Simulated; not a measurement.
# Si2+ (quartet): one geometry, many settings at distance Si1–Si2 = 4.299 Å

Aim: run Si2+ (quartet) at one geometry under a spread of methods and options, and see what each costs and gives.

Method: the settings change from run to run; program: unnamed code, Gaussian basis.

22 further runs of the same task are left out: 17 that didn't finish, 5 set aside as unsound or not needed.

## (1) The system

The geometry derives from a PBE0/def2-TZVP stationary point (not a proven minimum). One bond is set to the value named and the two fragments are kept rigid.

2 atoms, charge 1, spin multiplicity 4.

Atoms are counted from 1 here; the program's logs count them from 0.

No contacts short enough for the rule that draws bonds.

## (2) CASSCF(7,6)/cc-pVDZ

in.yaml reads:

```yaml
crystal:
  periodic: [false, false, false]
  atoms:
    - {symbol: Si, position_ang: [0.000000, 0.000000, 0.000000]}
    - {symbol: Si, position_ang: [0.000000, 0.000000, 4.299000]}
basis:
  gaussian: {orbitals: cc-pVDZ, fitting: {mean_field: def2-universal-jkfit}}
total_charge: 1
magnetization: {spin_polarized: false, initial_magnetization: 3}
correlation: {active_space: {window: {electrons: 7, orbitals: 6}, states: [{multiplicity: 4, weights: [1, 0.5, 1]}], root: 1}}
accuracy: high
```

The run is started by

```console
> dft run in.yaml --threads 1 --pin off --events-out ev --progress --plain --max-ram 2393MiB
```

The log of the run:

```text
Functional definition: HF
  name "HF"
  cite "Fock, Z. Phys. 61, 126 (1930) doi:10.1007/BF01340294"
  parent pbe
  exchange = exact_x
  correlation = 0
256 factors; integrals over basis functions are off by at most 1.8e-2 eV
mean field evaluation 1: about -15710.4316 eV, gradient 2.3e0 eV
mean field evaluation 2: about -15710.4823 eV, gradient 6.0e-1 eV
mean field evaluation 4: about -15710.4893 eV, gradient 7.1e-4 eV
mean field evaluation 8: about -15710.4893 eV, gradient 2.6e-3 eV
mean field evaluation 16: about -15712.7491 eV, gradient 6.2e-1 eV
mean field evaluation 32: about -15712.1073 eV, gradient 2.1e-3 eV
mean field evaluation 64: about -15712.7526 eV, gradient 2.3e-2 eV
mean field evaluation 96: about -15712.7552 eV, gradient 1.1e-1 eV
mean field evaluation 128: about -15711.9258 eV, gradient 6.1e-1 eV
mean field evaluation 160: about -15712.7557 eV, gradient 8.3e-3 eV
mean field evaluation 192: about -15712.7265 eV, gradient 4.9e-1 eV
mean field evaluation 224: about -15712.1512 eV, gradient 2.1e-1 eV
mean field evaluation 256: about -15712.2013 eV, gradient 8.2e-1 eV
mean field -15712.75569814 eV, -577.4331214184 hartree, gradient 6.2e-9 eV, S^2 3.750000; 32 other end points of the search recorded, 0 dependent functions left out
reference -15712.75569814 eV, -577.4331214184 hartree; 15, 12 occupied and 21, 24 virtual orbitals, 256 factors
state -15713.01014048 eV, -577.4424720017 hartree
state -15712.24347948 eV, -577.4142977297 hartree
state -15712.24347948 eV, -577.4142977297 hartree
an earlier search ended where averaged states of different weights were degenerate, so these states were given the mean of their weights and the orbitals were optimised with it
Total energy: -15712.24347948 eV, -577.4142977297 hartree
```

Wall time 2.9 s (1 thread of Arm Neoverse V2, shared host).

From the report: 90 determinants; active occupations (of the averaged states) 1.98, 1.98, 1.01, 0.71, 0.71, 0.61.

## (3) BCCD(T) on UHF/cc-pVDZ

in.yaml reads:

```yaml
crystal:
  periodic: [false, false, false]
  atoms:
    - {symbol: Si, position_ang: [0.000000, 0.000000, 0.000000]}
    - {symbol: Si, position_ang: [0.000000, 0.000000, 4.299000]}
basis:
  gaussian: {orbitals: cc-pVDZ}
total_charge: 1
magnetization: {spin_polarized: true, initial_magnetization: 3}
correlation: {method: bccd_t, electrons: outside_noble_gas}
accuracy: high
```

Same command.

The log of the run, shortened:

```text
Functional definition: HF
  name "HF"
  cite "Fock, Z. Phys. 61, 126 (1930) doi:10.1007/BF01340294"
  parent pbe
[...]
660 factors; integrals over basis functions are off by at most 2.6e-9 eV
[...]
mean field -15712.93652667 eV, -577.4397667441 hartree, gradient 2.6e-9 eV, S^2 3.774745; 40 other end points of the search recorded, 0 dependent functions left out
determinant -15712.93652667 eV, -577.4397667441 hartree, with singles and doubles -15716.25566086 eV, -577.5617426761 hartree
determinant -15712.91997307 eV, -577.4391584105 hartree, with singles and doubles -15716.24189151 eV, -577.5612366617 hartree
determinant -15712.43391862 eV, -577.4212962392 hartree, with singles and doubles -15715.67510125 eV, -577.5404075037 hartree
determinant -15712.34549243 eV, -577.4180466364 hartree, with singles and doubles -15715.65412160 eV, -577.5396365157 hartree
[...]
determinant -15709.86269511 eV, -577.3268055178 hartree, with singles and doubles -15711.99205418 eV, -577.4050580204 hartree
determinant -15712.93652667 eV, -577.4397667441 hartree, with singles and doubles -15716.26978710 eV, -577.5622618058 hartree
determinant -15712.91997307 eV, -577.4391584105 hartree, with singles and doubles -15716.24744759 eV, -577.5614408437 hartree
10 core orbitals not correlated: weight in the atoms' cores, before any rotation towards them, 1.000 or more for the frozen orbitals, at most 0.000 for the correlated occupied ones
reference -15712.93652667 eV, -577.4397667441 hartree; 5, 2 occupied and 21, 24 virtual orbitals, 660 factors
second order -2.33220780 eV of doubles, -0.00000000 eV of singles
cycle   1  -3.33265779 eV  change    6.0e-4 eV  update   2.0e-3
[...]
cycle  28  -3.32945674 eV  change   5.3e-11 eV  update  5.1e-10
perturbative correction -0.07652609 eV, -0.0028122820 hartree
WARN: these amplitudes may be one of several solutions (largest doubles amplitude 0.05, level shift 2.95 eV)
Total energy: -15716.34250949 eV, -577.5649343043 hartree
```

Wall time 15 s (1 thread of Arm Neoverse V2, shared host).

From the report: ⟨S²⟩ of the determinant 3.775 (pure quartet: 3.75); correlation -3.4060 eV; largest double amplitude 0.05. The report flags that the cluster equations may have other roots.

## (4) CISD/def2-SVPD

in.yaml reads:

```yaml
crystal:
  periodic: [false, false, false]
  atoms:
    - {symbol: Si, position_ang: [0.000000, 0.000000, 0.000000]}
    - {symbol: Si, position_ang: [0.000000, 0.000000, 4.299000]}
basis:
  gaussian: {orbitals: def2-SVPD}
total_charge: 1
magnetization: {spin_polarized: false, initial_magnetization: 3}
correlation: {active_space: {ras: {orbitals: [2, 3, 33], electrons: 7, max_holes: 2, max_particles: 2}, fixed_orbitals: true}}
```

Same command.

The log of the run, shortened:

```text
Functional definition: HF
  name "HF"
  cite "Fock, Z. Phys. 61, 126 (1930) doi:10.1007/BF01340294"
  parent pbe
[...]
460 factors; integrals over basis functions are off by at most 3.5e-4 eV
[...]
mean field -15707.58251185 eV, -577.2430103287 hartree, gradient 1.6e-6 eV, S^2 3.750000; 32 other end points of the search recorded, 0 dependent functions left out
reference -15707.58251185 eV, -577.2430103287 hartree; 15, 12 occupied and 33, 36 virtual orbitals, 460 factors
state -15711.00144629 eV, -577.3686538520 hartree
Total energy: -15711.00144629 eV, -577.3686538520 hartree
```

It took 6 s on 1 thread of Arm Neoverse V2, shared host.

From the report: 15,393 determinants.

## (5) NEVPT2(11,7)/cc-pVDZ

in.yaml reads:

```yaml
crystal:
  periodic: [false, false, false]
  atoms:
    - {symbol: Si, position_ang: [0.000000, 0.000000, 0.000000]}
    - {symbol: Si, position_ang: [0.000000, 0.000000, 4.299000]}
basis:
  gaussian: {orbitals: cc-pVDZ}
total_charge: 1
magnetization: {spin_polarized: false, initial_magnetization: 3}
correlation: {method: sc_nevpt2, electrons: all, active_space: {window: {electrons: 11, orbitals: 7}, states: [{multiplicity: 4, weights: [0.5, 1, 1]}]}}
output: {forces: true}
```

Same command.

The log of the run, shortened:

```text
Functional definition: HF
  name "HF"
  cite "Fock, Z. Phys. 61, 126 (1930) doi:10.1007/BF01340294"
  parent pbe
[...]
641 factors; integrals over basis functions are off by at most 1.3e-7 eV
[...]
mean field -15712.75576931 eV, -577.4331240339 hartree, gradient 2.0e-6 eV, S^2 3.750000; 31 other end points of the search recorded, 0 dependent functions left out
reference -15712.73809101 eV, -577.4324743683 hartree; 15, 12 occupied and 21, 24 virtual orbitals, 641 factors
state -15712.61602683 eV, -577.4279885922 hartree
state -15706.17888516 eV, -577.1914279994 hartree
state -15705.43716211 eV, -577.1641701797 hartree
state -15712.61602683 eV, -577.4279885922 hartree; corrected -15714.87082067 eV, -577.5108507377 hartree
state -15706.17888516 eV, -577.1914279994 hartree; corrected -15708.34698436 eV, -577.2711041752 hartree
state -15705.43716211 eV, -577.1641701797 hartree; corrected -15707.61809877 eV, -577.2443181239 hartree
state -15712.74290119 eV, -577.4326511390 hartree
[...]
state -15705.43669474 eV, -577.1641530043 hartree; corrected -15707.63041226 eV, -577.2447706362 hartree
state -15712.61523935 eV, -577.4279596529 hartree; corrected -15714.91717021 eV, -577.5125540517 hartree
state -15706.17916131 eV, -577.1914381475 hartree; corrected -15708.48182711 eV, -577.2760595548 hartree
state -15705.43669474 eV, -577.1641530043 hartree; corrected -15707.63041226 eV, -577.2447706362 hartree
the orbitals are reached from a further start. From the first start the search ends at -15707.16962427 eV, -577.2278369901 hartree
WARN: 3 active orbitals are nearly empty or full. The corrections depend on them more than the energy does, and are more stable in an active space without them
[...]
WARN: the results are in doubt because another end's mean lies 0.000 eV lower, and its corrected mean 0.068 eV higher
Total energy: -15709.42832979 eV, -577.3108428868 hartree
Atom 0 at     0.000000     0.000000     0.000000 Å, force     0.000000     0.000000     0.551062 eV/Å
Atom 1 at     0.000000     0.000000     4.299000 Å, force    -0.000000    -0.000000    -0.551062 eV/Å
Dipole moment:    -0.000000    -0.000000    -0.931055 e Å
In doubt: another end's mean lies 0.000 eV lower, and its corrected mean 0.068 eV higher
```

Run time: 17 s. Hardware: 1 thread of Arm Neoverse V2, shared host.

From the report: 16 determinants; active occupations (of the averaged states) 2.00, 2.00, 2.00, 1.40, 1.40, 1.20, 1.00. Mind the lines of doubt at the end of the log.

## (6) CCSD/cc-pVDZ

in.yaml reads:

```yaml
crystal:
  periodic: [false, false, false]
  atoms:
    - {symbol: Si, position_ang: [0.000000, 0.000000, 0.000000]}
    - {symbol: Si, position_ang: [0.000000, 0.000000, 4.299000]}
basis:
  gaussian: {orbitals: cc-pVDZ, fitting: {mean_field: def2-universal-jkfit}}
total_charge: 1
magnetization: {spin_polarized: true, initial_magnetization: 3}
hamiltonian: {xc: {name: PBE}}
correlation: {method: ccsd, electrons: valence}
```

The command is unchanged.

The log of the run, shortened:

```text
Functional definition: PBE
  name "PBE"
  cite "Perdew, Burke & Ernzerhof, Phys. Rev. Lett. 77, 3865 (1996) doi:10.1103/PhysRevLett.77.3865"
  parent pbe
[...]
256 factors; integrals over basis functions are off by at most 1.8e-2 eV
[...]
mean field -15733.43516597 eV, -578.1930778440 hartree, gradient 1.2e-6 eV, S^2 3.753271; 15 other end points of the search recorded, 0 dependent functions left out
10 core orbitals not correlated: weight in the atoms' cores, before any rotation towards them, 1.000 or more for the frozen orbitals, at most 0.000 for the correlated occupied ones
reference -15711.74356044 eV, -577.3959260437 hartree; 5, 2 occupied and 21, 24 virtual orbitals, 256 factors
second order -3.05053469 eV of doubles, -0.59209221 eV of singles
cycle   1  -3.67365074 eV  change   -9.1e-1 eV  update   1.0e-1
[...]
cycle  17  -4.39234245 eV  change   -7.8e-7 eV  update   1.5e-6
WARN: these amplitudes may be one of several solutions (largest doubles amplitude 0.05, level shift 4.50 eV)
Total energy: -15716.13590289 eV, -577.5573416516 hartree
```

Wall time 7.5 s (1 thread of Arm Neoverse V2, shared host).

From the report: ⟨S²⟩ of the determinant 3.753 (pure quartet: 3.75); correlation -4.3923 eV; T1 0.104; largest double amplitude 0.05. The orbitals are Kohn-Sham ones, so correlation energy and T1 don't compare with those on Hartree-Fock orbitals. The report flags that the cluster equations may have other roots.

## (7) BCCD(T)/cc-pVDZ

Edit in.yaml of step 6 so:

```diff
@@ -9,3 +9,4 @@
 magnetization: {spin_polarized: true, initial_magnetization: 3}
-hamiltonian: {xc: {name: PBE}}
-correlation: {method: ccsd, electrons: valence}
+hamiltonian: {xc: {name: r2SCAN}}
+correlation: {method: bccd_t, electrons: all, diis_vectors: 4}
+scf: {lower_state_search: light}
```

Same command.

The log of the run, shortened:

```text
Functional definition: r2SCAN
  name "r2SCAN"
  cite "Furness, Kaplan, Ning, Perdew & Sun, J. Phys. Chem. Lett. 11, 8208 (2020) doi:10.1021/acs.jpclett.0c02405"
  cite "Furness, Kaplan, Ning, Perdew & Sun, J. Phys. Chem. Lett. 11, 9248 (2020) doi:10.1021/acs.jpclett.0c03077"
  parent r2scan
[...]
256 factors; integrals over basis functions are off by at most 1.8e-2 eV
[...]
mean field -15739.66252019 eV, -578.4219288905 hartree, gradient 8.1e-7 eV, S^2 3.761709; 10 other end points of the search recorded, 0 dependent functions left out
reference -15712.65553565 eV, -577.4294405146 hartree; 15, 12 occupied and 21, 24 virtual orbitals, 256 factors
second order -2.79685747 eV of doubles, -0.19910406 eV of singles
cycle   1  -3.30562911 eV  change   -8.2e-1 eV  update   8.8e-2
[...]
cycle  14  -3.89021969 eV  change   -3.5e-6 eV  update   1.2e-5
perturbative correction -0.08577992 eV, -0.0031523539 hartree
WARN: these amplitudes may be one of several solutions (largest doubles amplitude 0.05, level shift 4.37 eV)
Total energy: -15716.63153526 eV, -577.5755558052 hartree
```

Run time: 21 s. Hardware: 1 thread of Arm Neoverse V2, shared host.

From the report: ⟨S²⟩ of the determinant 3.762 (pure quartet: 3.75); correlation -3.9760 eV; largest double amplitude 0.05. The report flags that the cluster equations may have other roots.

## (8) All runs side by side

Where basis and cores are those of an earlier FCI/cc-pVDZ run (-15716.4068 eV), and the state is the same kind, the miss against it is given. † marks a result that the program doubts.

```tsv
level	correlated	functions	energy (eV)	from FCI (meV)	time
CASSCF(7,6)/cc-pVDZ (excited root 1 of an average)		36	-15712.2435		2.9 s
BCCD(T) on UHF/cc-pVDZ †	outside noble gas	36	-15716.3425	64.3	15 s
CISD/def2-SVPD	outside noble gas	48	-15711.0014		6 s
NEVPT2(11,7)/cc-pVDZ (mean of several states) †	all	36	-15709.4283		17 s
CCSD/cc-pVDZ (on PBE orbitals) †	valence	36	-15716.1359	270.9	7.5 s
BCCD(T)/cc-pVDZ (on r2SCAN orbitals) †	all	36	-15716.6315		21 s
```

## (9) Summary of results

| quantity | value |
| --- | --- |
| runs | 6 |
| quickest | CASSCF(7,6)/cc-pVDZ (excited root 1 of an average), 2.9 s |
| slowest | BCCD(T)/cc-pVDZ (on r2SCAN orbitals) †, 21 s |

In words: Total energies in different bases, with other cores or another treatment of relativity can't be set against each other. BCCD(T)/cc-pVDZ (on r2SCAN orbitals) † took 7 times as long as CASSCF(7,6)/cc-pVDZ (excited root 1 of an average); the jobs differ in more than the method. Among the correlated runs with a miss given, it spans +64 to +271 meV. Cores frozen from Kohn-Sham orbitals shift the total energy.
